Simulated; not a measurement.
In r²SCAN+D4 in a plane-wave PAW code, Fe in the bcc (W type) structure (Im-3m) relaxes to a = 2.860 Å.

Electronic character: metallic (no gap). The magnetic state found is ferromagnetic. The net moment is 2.65 μB per atom.

The bulk modulus is 178 GPa. The relaxed-ion elastic constants in GPa are C11 = 221, C12 = 152, C44 = 99.5. The elastic constants imply a Debye temperature near 422 K.

Measured, for comparison: a (Å) 2.853 [static lattice; 0 K; as given in Daniel Mejia-Rodriguez, S. B. Trickey, Physical review. B. (2018), arXiv:1807.09216] against 2.860; B₀ (GPa) 174 [static lattice; 0 K; as given in H. Levämäki, M. P. J. Punkkinen, K. Kokko et al., Physical Review B (2014), arXiv:1402.3671] against 178; C11 (GPa) 243 [0 K or low temperature; 4 K; as given in Xianwei Sha, R. E. Cohen, Physical Review B (2006), arXiv:cond-mat/0612308] against 221. The calculation is for a static lattice.

The cell was relaxed with r²SCAN+D4 under the symmetry of its start. Spin order of the final state: ferromagnetic, chosen from 3 collinear starts compared on coarse meshes (ties went to the first, and starts can fall back to one state), not a proven ground state. Textbook magnetic order: ferromagnetic. Other orbital occupations within this spin state were not tried. For itinerant 3d metals, meta-GGAs of the SCAN family and hybrids are commonly reported to give too large moments. The pairwise dispersion correction was not fitted to metals. As this level gives no gap, shear constants depend on the k-mesh and smearing (Fermi–Dirac, 0.1 eV here).

Potentials: the earlier of the program's two PAW sets. The files were generated under PBE; for other functionals the program regenerates the frozen cores, and for LDA and PBEsol the local potential too.
